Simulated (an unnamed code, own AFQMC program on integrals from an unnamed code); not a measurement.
# BH₄− (singlet): AFQMC on the coupled-cluster ladder, aug-cc-pVDZ

Aim: compute BH₄− (singlet) with auxiliary-field quantum Monte Carlo on the same integrals as coupled cluster, and set the energies side by side.

The runs use the unnamed code, Gaussian basis, and an in-house AFQMC program on its integrals; all values are calculated; aug-cc-pVDZ, frozen cores.

The runs, in order: PBE (unrestricted); r2SCAN (unrestricted); PBE0 (unrestricted); B3LYP (unrestricted); wB97M-V (unrestricted); B2PLYP (unrestricted); CCSD(T) on RHF; CCSDT(Q) on RHF; CCSD(T) on RHF; CCSD(T) on RHF; Phaseless AFQMC, CISD trial on RHF; Phaseless AFQMC, single-determinant trial on RHF; Free-projection AFQMC, CISD trial on RHF; UHF.

## (1) The geometry

The geometry is a PBE0/def2-TZVPD stationary point (not a proven minimum).

5 atoms, charge -1, spin multiplicity 1.

Atoms are counted from 1 here; the program's logs count them from 0.

Bond lengths: B1–H2 1.239 Å, B1–H3 1.239 Å, B1–H4 1.239 Å, B1–H5 1.239 Å. Angles: H2–B1–H3 109.5°, H2–B1–H4 109.5°, H2–B1–H5 109.5°, H3–B1–H4 109.5°, H3–B1–H5 109.5°, H4–B1–H5 109.5°.

## (2) PBE (unrestricted)

The input, in.yaml:

```yaml
crystal:
  periodic: [false, false, false]
  atoms:
    - {symbol: B, position_ang: [0.000000, 0.000000, 0.000000]}
    - {symbol: H, position_ang: [0.714366, 0.716202, 0.715897]}
    - {symbol: H, position_ang: [-0.719283, -0.712099, 0.715066]}
    - {symbol: H, position_ang: [-0.711684, 0.714767, -0.719991]}
    - {symbol: H, position_ang: [0.716601, -0.718870, -0.710973]}
basis:
  gaussian: {orbitals: aug-cc-pVDZ}
total_charge: -1
magnetization: {spin_polarized: true, initial_magnetization: 0}
hamiltonian: {xc: {name: PBE}}
output: {orbitals: {seedname: orbitals}}
```

Run with:

```
$ dft run in.yaml --threads 1 --pin off --events-out ev --progress --plain --max-ram 1843MiB
```

Log:

```text
Functional definition: PBE
  name "PBE"
  cite "Perdew, Burke & Ernzerhof, Phys. Rev. Lett. 77, 3865 (1996) doi:10.1103/PhysRevLett.77.3865"
  parent pbe
  parameter kappa = 0.804
  parameter beta = 0.06672455060314922
  exchange = pbe_x(kappa = kappa, mu = beta*pi^2/3)
  correlation = pbe_c(beta = beta)
469 factors; their error is unknown
mean field evaluation 1: about -738.0244 eV, gradient 1.5e1 eV
mean field evaluation 2: about -734.5328 eV, gradient 2.5e1 eV
mean field evaluation 4: about -740.0105 eV, gradient 3.7e-2 eV
mean field evaluation 8: about -739.9968 eV, gradient 2.1e-3 eV
mean field -739.99676791 eV, -27.1943796330 hartree, gradient 8.4e-5 eV, S^2 0.000000; 0 other end points of the search recorded, 0 dependent functions left out
reference -739.99682926 eV, -27.1943818874 hartree; 5, 5 occupied and 54, 54 virtual orbitals, 469 factors
Total energy: -739.99682926 eV, -27.1943818874 hartree
```

It took 1.5 s on 1 thread of Arm Neoverse V1, shared host.

From the report: ⟨S²⟩ of the determinant 0.000 (pure singlet: 0.00).

## (3) r2SCAN (unrestricted)

Changes to in.yaml since step 2:

```diff
@@ -12,3 +12,2 @@
 magnetization: {spin_polarized: true, initial_magnetization: 0}
-hamiltonian: {xc: {name: PBE}}
-output: {orbitals: {seedname: orbitals}}
+hamiltonian: {xc: {name: r2SCAN}}
```

The command is unchanged.

Log:

```text
Functional definition: r2SCAN
  name "r2SCAN"
  cite "Furness, Kaplan, Ning, Perdew & Sun, J. Phys. Chem. Lett. 11, 8208 (2020) doi:10.1021/acs.jpclett.0c02405"
  cite "Furness, Kaplan, Ning, Perdew & Sun, J. Phys. Chem. Lett. 11, 9248 (2020) doi:10.1021/acs.jpclett.0c03077"
  parent r2scan
  parameter k0 = 0.174
  parameter k1 = 0.065
  parameter a1 = 4.9479
  exchange = r2scan_x(k0 = k0, k1 = k1, a1 = a1)
  correlation = r2scan_c
469 factors; their error is unknown
mean field evaluation 1: about -739.3997 eV, gradient 1.4e1 eV
mean field evaluation 2: about -738.6645 eV, gradient 1.7e1 eV
mean field evaluation 4: about -740.9008 eV, gradient 7.8e-2 eV
mean field evaluation 8: about -740.8883 eV, gradient 6.5e-4 eV
mean field -740.88831752 eV, -27.2271434767 hartree, gradient 7.2e-5 eV, S^2 0.000000; 0 other end points of the search recorded, 0 dependent functions left out
reference -740.88836794 eV, -27.2271453296 hartree; 5, 5 occupied and 54, 54 virtual orbitals, 469 factors
Total energy: -740.88836794 eV, -27.2271453296 hartree
```

Wall time 1.7 s (1 thread of Arm Neoverse V1, shared host).

From the report: ⟨S²⟩ of the determinant 0.000 (pure singlet: 0.00).

## (4) PBE0 (unrestricted)

Changes to in.yaml since step 3:

```diff
@@ -12,2 +12,3 @@
 magnetization: {spin_polarized: true, initial_magnetization: 0}
-hamiltonian: {xc: {name: r2SCAN}}
+hamiltonian: {xc: {name: PBE0}}
+output: {orbitals: {seedname: orbitals}}
```

The command is unchanged.

Log:

```text
Functional definition: PBE0
  name "PBE0"
  cite "Adamo & Barone, J. Chem. Phys. 110, 6158 (1999) doi:10.1063/1.478522"
  cite "Perdew, Burke & Ernzerhof, Phys. Rev. Lett. 77, 3865 (1996) doi:10.1103/PhysRevLett.77.3865"
  parent pbe
  parameter a = 0.25
  parameter kappa = 0.804
  parameter beta = 0.06672455060314922
  exchange = (1 - a)*pbe_x(kappa = kappa, mu = beta*pi^2/3) + a*exact_x
  correlation = pbe_c(beta = beta)
469 factors; their error is unknown
mean field evaluation 1: about -739.4466 eV, gradient 1.1e1 eV
mean field evaluation 2: about -739.4421 eV, gradient 1.1e1 eV
mean field evaluation 4: about -740.3353 eV, gradient 1.6e-2 eV
mean field evaluation 8: about -740.3296 eV, gradient 6.1e-4 eV
mean field -740.32957130 eV, -27.2066099317 hartree, gradient 5.1e-5 eV, S^2 0.000000; 0 other end points of the search recorded, 0 dependent functions left out
reference -740.32962294 eV, -27.2066118294 hartree; 5, 5 occupied and 54, 54 virtual orbitals, 469 factors
Total energy: -740.32962294 eV, -27.2066118294 hartree
```

Wall time 0.93 s (1 thread of Arm Neoverse V1, shared host).

From the report: ⟨S²⟩ of the determinant 0.000 (pure singlet: 0.00).

## (5) B3LYP (unrestricted)

Changes to in.yaml since step 4:

```diff
@@ -12,3 +12,2 @@
 magnetization: {spin_polarized: true, initial_magnetization: 0}
-hamiltonian: {xc: {name: PBE0}}
-output: {orbitals: {seedname: orbitals}}
+hamiltonian: {xc: {name: B3LYP}}
```

The command is unchanged.

Log:

```text
Functional definition: B3LYP
  name "B3LYP"
  cite "Stephens, Devlin, Chabalowski & Frisch, J. Phys. Chem. 98, 11623 (1994) doi:10.1021/j100096a001"
  cite "Becke, Phys. Rev. A 38, 3098 (1988) doi:10.1103/PhysRevA.38.3098"
  cite "Lee, Yang & Parr, Phys. Rev. B 37, 785 (1988) doi:10.1103/PhysRevB.37.785"
  cite "Vosko, Wilk & Nusair, Can. J. Phys. 58, 1200 (1980) doi:10.1139/p80-159"
  parameter a0 = 0.2
  parameter ax = 0.72
  parameter ac = 0.81
  exchange = (1 - a0 - ax)*slater_x + ax*b88_x + a0*exact_x
  correlation = (1 - ac)*vwn_rpa_c + ac*lyp_c
469 factors; their error is unknown
mean field evaluation 1: about -740.7537 eV, gradient 1.2e1 eV
mean field evaluation 2: about -740.4053 eV, gradient 1.4e1 eV
mean field evaluation 4: about -741.9395 eV, gradient 1.1e-2 eV
mean field evaluation 8: about -741.9323 eV, gradient 2.8e-4 eV
mean field -741.93233528 eV, -27.2655104216 hartree, gradient 2.3e-5 eV, S^2 0.000000; 0 other end points of the search recorded, 0 dependent functions left out
reference -741.93259349 eV, -27.2655199107 hartree; 5, 5 occupied and 54, 54 virtual orbitals, 469 factors
Total energy: -741.93259349 eV, -27.2655199107 hartree
```

Wall time 1.1 s (1 thread of Arm Neoverse V1, shared host).

From the report: ⟨S²⟩ of the determinant 0.000 (pure singlet: 0.00).

## (6) wB97M-V (unrestricted)

Changes to in.yaml since step 5:

```diff
@@ -12,2 +12,3 @@
 magnetization: {spin_polarized: true, initial_magnetization: 0}
-hamiltonian: {xc: {name: B3LYP}}
+hamiltonian: {xc: {name: wB97M-V}}
+output: {orbitals: {seedname: orbitals}}
```

Launched as before.

Log, shortened:

```text
Functional definition: wB97M-V
  name "wB97M-V"
  cite "Mardirossian & Head-Gordon, J. Chem. Phys. 144, 214110 (2016) doi:10.1063/1.4952647"
  cite "Becke, J. Chem. Phys. 107, 8554 (1997) doi:10.1063/1.475007"
  cite "Vydrov & Van Voorhis, J. Chem. Phys. 133, 244103 (2010) doi:10.1063/1.3521275"
  # Of w^i u^j: cxij and so on, Table III.
[...]
  gx(w, u) = 1 - cx + cx01*u + cx10*w
  gss(w, u) = css00 + css04*u^4 + css10*w + css20*w^2 + css43*w^4*u^3
  gos(w, u) = cos00 + cos10*w + (cos20 + cos21*u)*w^2 + (cos60 + cos61*u)*w^6
[...]
      + integral(e_c_pw_mod_opposite_spin*gos(b97_w_opposite, b97_u_opposite)) + vv10(b, c)
469 factors; their error is unknown
278 factors; integrals over basis functions are off by at most 8.3e-7 eV
[...]
mean field -740.50387222 eV, -27.2130153727 hartree, gradient 8.1e-5 eV, S^2 0.000000; 0 other end points of the search recorded, 0 dependent functions left out
reference -740.50395297 eV, -27.2130183402 hartree; 5, 5 occupied and 54, 54 virtual orbitals, 469 factors
Total energy: -740.50395297 eV, -27.2130183402 hartree
```

Wall time 3.8 s (1 thread of Arm Neoverse V1, shared host).

From the report: ⟨S²⟩ of the determinant 0.000 (pure singlet: 0.00).

## (7) B2PLYP (unrestricted)

Changes to in.yaml since step 6:

```diff
@@ -12,3 +12,3 @@
 magnetization: {spin_polarized: true, initial_magnetization: 0}
-hamiltonian: {xc: {name: wB97M-V}}
-output: {orbitals: {seedname: orbitals}}
+hamiltonian: {xc: {name: B2PLYP}}
+correlation: {electrons: outside_noble_gas}
```

The command is unchanged.

Log, shortened:

```text
Functional definition: B2PLYP
  name "B2PLYP"
  cite "Grimme, J. Chem. Phys. 124, 034108 (2006) doi:10.1063/1.2148954"
  cite "Becke, Phys. Rev. A 38, 3098 (1988) doi:10.1103/PhysRevA.38.3098"
  cite "Lee, Yang & Parr, Phys. Rev. B 37, 785 (1988) doi:10.1103/PhysRevB.37.785"
[...]
562 factors; integrals over basis functions are off by at most 5.5e-4 eV
[...]
mean field -739.02808077 eV, -27.1587810371 hartree, gradient 6.1e-6 eV, S^2 0.000000; 0 other end points of the search recorded, 0 dependent functions left out
1 core orbitals not correlated: weight in the atoms' cores, before any rotation towards them, 1.000 or more for the frozen orbitals, at most 0.000 for the correlated occupied ones
reference -739.02824721 eV, -27.1587871537 hartree; 4, 4 occupied and 54, 54 virtual orbitals, 562 factors
second order -4.83516401 eV of doubles, -0.00000000 eV of singles
Total energy: -740.33374150 eV, -27.2067631838 hartree
```

Run time: 1.1 s. Hardware: 1 thread of Arm Neoverse V1, shared host.

From the report: ⟨S²⟩ of the determinant 0.000 (pure singlet: 0.00).

## (8) CCSD(T) on RHF

Changes to in.yaml since step 7:

```diff
@@ -11,4 +11,3 @@
 total_charge: -1
-magnetization: {spin_polarized: true, initial_magnetization: 0}
-hamiltonian: {xc: {name: B2PLYP}}
-correlation: {electrons: outside_noble_gas}
+magnetization: {spin_polarized: false}
+correlation: {method: ccsd_t, electrons: outside_noble_gas, hamiltonian_folder: ham}
```

Launched as before.

Log, shortened:

```text
Functional definition: HF
  name "HF"
  cite "Fock, Z. Phys. 61, 126 (1930) doi:10.1007/BF01340294"
  parent pbe
[...]
562 factors; integrals over basis functions are off by at most 5.5e-4 eV
[...]
mean field -734.09496202 eV, -26.9774922668 hartree, gradient 8.8e-7 eV, S^2 0.000000; 0 other end points of the search recorded, 0 dependent functions left out
1 core orbitals not correlated: weight in the atoms' cores, before any rotation towards them, 1.000 or more for the frozen orbitals, at most 0.000 for the correlated occupied ones
reference -734.09496202 eV, -26.9774922668 hartree; 4, 4 occupied and 54, 54 virtual orbitals, 562 factors
second order -3.92298411 eV of doubles, -0.00000000 eV of singles
cycle   1  -4.50107744 eV  change   -5.8e-1 eV  update   5.2e-2
[...]
cycle   9  -4.69131137 eV  change    1.5e-6 eV  update   3.2e-6
perturbative correction -0.11609403 eV, -0.0042663768 hartree
Total energy: -738.90236742 eV, -27.1541611565 hartree
```

It took 0.6 s on 1 thread of Arm Neoverse V1, shared host.

From the report: correlation -4.8074 eV; T1 0.010; largest double amplitude 0.02.

This run also writes the integrals to the folder ham.

## (9) CCSDT(Q) on RHF

Changes to in.yaml since step 8:

```diff
@@ -12,2 +12,2 @@
 magnetization: {spin_polarized: false}
-correlation: {method: ccsd_t, electrons: outside_noble_gas, hamiltonian_folder: ham}
+correlation: {method: ccsdt_q, electrons: outside_noble_gas}
```

Launched as before.

Log, shortened:

```text
Functional definition: HF
  name "HF"
  cite "Fock, Z. Phys. 61, 126 (1930) doi:10.1007/BF01340294"
  parent pbe
[...]
972 factors; integrals over basis functions are off by at most 1.2e-7 eV
[...]
mean field -734.09496567 eV, -26.9774924010 hartree, gradient 9.0e-7 eV, S^2 0.000000; 0 other end points of the search recorded, 0 dependent functions left out
1 core orbitals not correlated: weight in the atoms' cores, before any rotation towards them, 1.000 or more for the frozen orbitals, at most 0.000 for the correlated occupied ones
reference -734.09496567 eV, -26.9774924010 hartree; 4, 4 occupied and 54, 54 virtual orbitals, 972 factors
second order -3.92298970 eV of doubles, -0.00000000 eV of singles
cycle   1  -4.50106340 eV  change   -5.8e-1 eV  update   6.0e-2
[...]
cycle  12  -4.82487420 eV  change   -1.9e-7 eV  update   6.0e-7
perturbative correction -0.00315687 eV, -0.0001160129 hartree
Total energy: -738.92299675 eV, -27.1549192705 hartree
```

Run time: 13 s. Hardware: 1 thread of Arm Neoverse V1, shared host.

From the report: correlation -4.8280 eV; T1 0.010; largest double amplitude 0.03.

[end of part 1 of 2]
